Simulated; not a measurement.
# SiH₃ (doublet): one geometry, many settings at scale of all distances = 0.887

What do other methods and options give for SiH₃ (doublet) at this geometry, and how long do they take?

The runs use an electronic-structure code, Gaussian basis; the settings change from run to run.

7 further runs of the same task are left out: 1 for a mislabelled method, 4 that didn't finish, 2 set aside as unsound or not needed.

**1. The system**

The geometry derives from a PBE0/def2-TZVP stationary point (not a proven minimum). All distances are scaled together.

4 atoms, charge 0, spin multiplicity 2.

Atoms are counted from 1 here; the program's logs count them from 0.

Bond lengths: Si1–H2 1.318 Å, Si1–H3 1.318 Å, Si1–H4 1.318 Å. Angles: H2–Si1–H3 111.3°, H2–Si1–H4 111.3°, H3–Si1–H4 111.3°.

**2. NEVPT4(SD)(1,4)/6-31G**

File in.yaml:

```yaml
crystal:
  periodic: [false, false, false]
  atoms:
    - {symbol: Si, position_ang: [0.000080, -0.000055, -0.038795]}
    - {symbol: H, position_ang: [1.255414, 0.012944, 0.362887]}
    - {symbol: H, position_ang: [-0.639578, 1.082156, 0.357486]}
    - {symbol: H, position_ang: [-0.618051, -1.093566, 0.360618]}
basis:
  gaussian: {orbitals: 6-31G}
magnetization: {spin_polarized: false, initial_magnetization: 1}
correlation: {method: fic_nevpt4_sd, electrons: outside_noble_gas, active_space: {window: {electrons: 1, orbitals: 4}, states: [{multiplicity: 2, weights: [0.5, 0.5, 1]}], root: 2}}
```

Run with:

```console
dft run in.yaml --threads 1 --pin off --events-out ev --progress --plain --max-ram 2393MiB
```

What it wrote:

```text
Functional definition: HF
  name "HF"
  cite "Fock, Z. Phys. 61, 126 (1930) doi:10.1007/BF01340294"
  parent pbe
  exchange = exact_x
  correlation = 0
399 factors; integrals over basis functions are off by at most 9.5e-8 eV
mean field evaluation 1: about -7905.2497 eV, gradient 7.4e0 eV
mean field evaluation 2: about -7905.2528 eV, gradient 7.4e0 eV
mean field evaluation 4: about -7905.5980 eV, gradient 1.9e-1 eV
mean field evaluation 8: about -7905.5984 eV, gradient 5.1e-5 eV
mean field -7905.59843919 eV, -290.5253840332 hartree, gradient 5.0e-7 eV, S^2 0.750000; 0 other end points of the search recorded, 0 dependent functions left out
reference -7905.59843919 eV, -290.5253840332 hartree; 9, 8 occupied and 10, 11 virtual orbitals, 399 factors
state -7905.45796936 eV, -290.5202218620 hartree
state -7898.58195299 eV, -290.2675329213 hartree
state -7898.58195076 eV, -290.2675328392 hartree
state -7905.45796936 eV, -290.5202218620 hartree; corrected -7907.28596138 eV, -290.5873993299 hartree
state -7898.58195299 eV, -290.2675329213 hartree; corrected -7900.34399255 eV, -290.3322866806 hartree
state -7898.58195076 eV, -290.2675328392 hartree; corrected -7900.34399031 eV, -290.3322865985 hartree
an earlier search ended where averaged states of different weights were degenerate, so these states were given the mean of their weights and the orbitals were optimised with it
WARN: 1 active orbitals are nearly empty or full. The corrections depend on them more than the energy does, and are more stable in an active space without them
Total energy: -7900.34399031 eV, -290.3322865985 hartree
```

Wall time 0.75 s (1 thread of Arm Neoverse V2, shared host).

From the report: 3 determinants; active occupations (of the averaged states) 0.38, 0.38, 0.25, 0.00. The report marks this result as in doubt.

**3. BCCD(T) on ROHF/def2-SVP**

File in.yaml:

```yaml
crystal:
  periodic: [false, false, false]
  atoms:
    - {symbol: Si, position_ang: [0.000080, -0.000055, -0.038795]}
    - {symbol: H, position_ang: [1.255414, 0.012944, 0.362887]}
    - {symbol: H, position_ang: [-0.639578, 1.082156, 0.357486]}
    - {symbol: H, position_ang: [-0.618051, -1.093566, 0.360618]}
basis:
  gaussian: {orbitals: def2-SVP}
magnetization: {spin_polarized: false, initial_magnetization: 1}
correlation: {method: bccd_t, electrons: outside_noble_gas, diis_vectors: 2}
```

Launched as before.

What it wrote (excerpt; [...] marks lines left out):

```text
Functional definition: HF
  name "HF"
  cite "Fock, Z. Phys. 61, 126 (1930) doi:10.1007/BF01340294"
  parent pbe
[...]
322 factors; integrals over basis functions are off by at most 1.0e-3 eV
[...]
mean field -7904.78883273 eV, -290.4956315445 hartree, gradient 6.1e-6 eV, S^2 0.750000; 0 other end points of the search recorded, 0 dependent functions left out
[...]
5 core orbitals not correlated: weight in the atoms' cores, before any rotation towards them, 1.000 or more for the frozen orbitals, at most 0.000 for the correlated occupied ones
reference -7904.78883273 eV, -290.4956315445 hartree; 4, 3 occupied and 24, 25 virtual orbitals, 322 factors
second order -2.58005790 eV of doubles, -0.02467380 eV of singles
cycle   1  -3.12503545 eV  change   -5.2e-1 eV  update   4.8e-2
[...]
cycle   9  -3.28894842 eV  change   -4.3e-6 eV  update   3.5e-6
perturbative correction -0.05303304 eV, -0.0019489281 hartree
Total energy: -7908.13081418 eV, -290.6184470976 hartree
```

Run time: 0.48 s. Hardware: 1 thread of Arm Neoverse V2, shared host.

From the report: correlation -3.3420 eV; largest double amplitude 0.03.

**4. BCCD(T)/6-31G**

in.yaml, as its differences from that of step 3:

```diff
@@ -8,4 +8,7 @@
 basis:
-  gaussian: {orbitals: def2-SVP}
-magnetization: {spin_polarized: false, initial_magnetization: 1}
-correlation: {method: bccd_t, electrons: outside_noble_gas, diis_vectors: 2}
+  gaussian: {orbitals: 6-31G}
+magnetization: {spin_polarized: true, initial_magnetization: 1}
+hamiltonian: {xc: {name: B3LYP}}
+correlation: {method: bccd_t, electrons: outside_noble_gas}
+accuracy: high
+output: {forces: true}
```

The command is unchanged.

What it wrote (excerpt; [...] marks lines left out):

```text
Functional definition: B3LYP
  name "B3LYP"
  cite "Stephens, Devlin, Chabalowski & Frisch, J. Phys. Chem. 98, 11623 (1994) doi:10.1021/j100096a001"
  cite "Becke, Phys. Rev. A 38, 3098 (1988) doi:10.1103/PhysRevA.38.3098"
  cite "Lee, Yang & Parr, Phys. Rev. B 37, 785 (1988) doi:10.1103/PhysRevB.37.785"
  cite "Vosko, Wilk & Nusair, Can. J. Phys. 58, 1200 (1980) doi:10.1139/p80-159"
[...]
414 factors; integrals over basis functions are off by at most 3.0e-9 eV
[...]
mean field -7922.98448540 eV, -291.1643094468 hartree, gradient 2.3e-8 eV, S^2 0.751103; 0 other end points of the search recorded, 0 dependent functions left out
5 core orbitals not correlated: weight in the atoms' cores, before any rotation towards them, 1.000 or more for the frozen orbitals, at most 0.000 for the correlated occupied ones
reference -7905.49555871 eV, -290.5216032452 hartree; 4, 3 occupied and 10, 11 virtual orbitals, 414 factors
second order -1.26181497 eV of doubles, -0.06436686 eV of singles
cycle   1  -1.63606063 eV  change   -3.1e-1 eV  update   4.0e-2
[...]
cycle  17  -1.77060957 eV  change   3.5e-10 eV  update  6.4e-10
perturbative correction -0.01580134 eV, -0.0005806884 hartree
[...]
Total energy: -7907.28196961 eV, -290.5872526350 hartree
Atom 0 at     0.000080    -0.000055    -0.038795 Å, force     0.008323    -0.005777    -4.070370 eV/Å
Atom 1 at     1.255414     0.012944     0.362887 Å, force     4.894118     0.050392     1.366761 eV/Å
Atom 2 at    -0.639578     1.082156     0.357486 Å, force    -2.493181     4.218519     1.345699 eV/Å
Atom 3 at    -0.618051    -1.093566     0.360618 Å, force    -2.409260    -4.263134     1.357909 eV/Å
Dipole moment:    -0.000011     0.000008     0.005731 e Å
```

Run time: 3.1 s. Hardware: 1 thread of Arm Neoverse V2, shared host.

From the report: ⟨S²⟩ of the determinant 0.751 (pure doublet: 0.75); correlation -1.7864 eV; largest double amplitude 0.03.

**5. CCSDT(Q)/B on UHF/6-31G**

in.yaml, as its differences from that of step 4:

```diff
@@ -10,5 +10,3 @@
 magnetization: {spin_polarized: true, initial_magnetization: 1}
-hamiltonian: {xc: {name: B3LYP}}
-correlation: {method: bccd_t, electrons: outside_noble_gas}
+correlation: {method: ccsdt_q_b, electrons: all, diis_vectors: 2}
 accuracy: high
-output: {forces: true}
```

Same command.

What it wrote (excerpt; [...] marks lines left out):

```text
Functional definition: HF
  name "HF"
  cite "Fock, Z. Phys. 61, 126 (1930) doi:10.1007/BF01340294"
  parent pbe
[...]
414 factors; integrals over basis functions are off by at most 3.0e-9 eV
[...]
mean field -7905.62508650 eV, -290.5263633038 hartree, gradient 8.6e-9 eV, S^2 0.754622; 0 other end points of the search recorded, 0 dependent functions left out
reference -7905.62508650 eV, -290.5263633038 hartree; 9, 8 occupied and 10, 11 virtual orbitals, 414 factors
second order -1.31700566 eV of doubles, -0.00000000 eV of singles
cycle   1  -1.62572903 eV  change   -3.1e-1 eV  update   4.4e-2
[...]
cycle  23  -1.79671468 eV  change   -1.6e-9 eV  update   2.1e-9
perturbative correction -0.00026045 eV, -0.0000095715 hartree
Total energy: -7907.42206163 eV, -290.5924009218 hartree
```

Run time: 8.5 s. Hardware: 1 thread of Arm Neoverse V2, shared host; peak memory 0.33 GiB.

From the report: ⟨S²⟩ of the determinant 0.755 (pure doublet: 0.75); correlation -1.7970 eV; T1 0.005; largest double amplitude 0.03.

**6. CCSDT(Q) on UHF/6-31++G****

in.yaml, as its differences from that of step 5:

```diff
@@ -8,5 +8,5 @@
 basis:
-  gaussian: {orbitals: 6-31G}
+  gaussian: {orbitals: "6-31++G**"}
 magnetization: {spin_polarized: true, initial_magnetization: 1}
-correlation: {method: ccsdt_q_b, electrons: all, diis_vectors: 2}
-accuracy: high
+correlation: {method: ccsdt_q, electrons: outside_noble_gas}
+output: {forces: true}
```

Same command.

What it wrote (excerpt; [...] marks lines left out):

```text
Functional definition: HF
  name "HF"
  cite "Fock, Z. Phys. 61, 126 (1930) doi:10.1007/BF01340294"
  parent pbe
[...]
666 factors; integrals over basis functions are off by at most 2.3e-7 eV
[...]
mean field -7906.99936579 eV, -290.5768671362 hartree, gradient 1.8e-6 eV, S^2 0.754148; 0 other end points of the search recorded, 0 dependent functions left out
5 core orbitals not correlated: weight in the atoms' cores, before any rotation towards them, 1.000 or more for the frozen orbitals, at most 0.000 for the correlated occupied ones
reference -7906.99936579 eV, -290.5768671362 hartree; 4, 3 occupied and 32, 33 virtual orbitals, 666 factors
second order -2.45424190 eV of doubles, -0.00000000 eV of singles
cycle   1  -2.90793568 eV  change   -4.5e-1 eV  update   4.7e-2
[...]
cycle  12  -3.12030875 eV  change   -1.4e-7 eV  update   4.3e-7
perturbative correction -0.00061575 eV, -0.0000226283 hartree
[...]
Total energy: -7910.12029029 eV, -290.6915589960 hartree
Atom 0 at     0.000080    -0.000055    -0.038795 Å, force     0.007372    -0.005119    -3.606696 eV/Å
Atom 1 at     1.255414     0.012944     0.362887 Å, force     4.195203     0.043252     1.210780 eV/Å
Atom 2 at    -0.639578     1.082156     0.357486 Å, force    -2.137256     3.616207     1.192725 eV/Å
Atom 3 at    -0.618051    -1.093566     0.360618 Å, force    -2.065319    -3.654340     1.203191 eV/Å
Dipole moment:    -0.000002     0.000002     0.001255 e Å
```

It took 46 s on 1 thread of Arm Neoverse V2, shared host; peak memory 0.85 GiB.

From the report: ⟨S²⟩ of the determinant 0.754 (pure doublet: 0.75); correlation -3.1209 eV; T1 0.010; largest double amplitude 0.03.

**7. All runs side by side**

Where basis and cores are those of an earlier FCI/6-31G run (-7907.3325 eV), and the state is the same kind, the miss against it is given. † marks a result that the program doubts.

```
                                                 level         correlated  functions  energy (eV)  from FCI (meV)    time
NEVPT4(SD)(1,4)/6-31G (excited root 2 of an average) †  outside noble gas         19   -7900.3440                  0.75 s
                              BCCD(T) on ROHF/def2-SVP  outside noble gas         33   -7908.1308                  0.48 s
                     BCCD(T)/6-31G (on B3LYP orbitals)  outside noble gas         19   -7907.2820            50.6   3.1 s
                               CCSDT(Q)/B on UHF/6-31G                all         19   -7907.4221                   8.5 s
                             CCSDT(Q) on UHF/6-31++G**  outside noble gas         41   -7910.1203                    46 s
```

**8. Summary of results**

```
quantity                             value
    runs                                 5
quickest  BCCD(T) on ROHF/def2-SVP, 0.48 s
 slowest   CCSDT(Q) on UHF/6-31++G**, 46 s
```

What this shows: Total energies in different bases, with other cores or another treatment of relativity can't be set against each other. CCSDT(Q) on UHF/6-31++G** took 95 times as long as BCCD(T) on ROHF/def2-SVP; the jobs differ in more than the method. Cores frozen from Kohn-Sham orbitals shift the total energy.
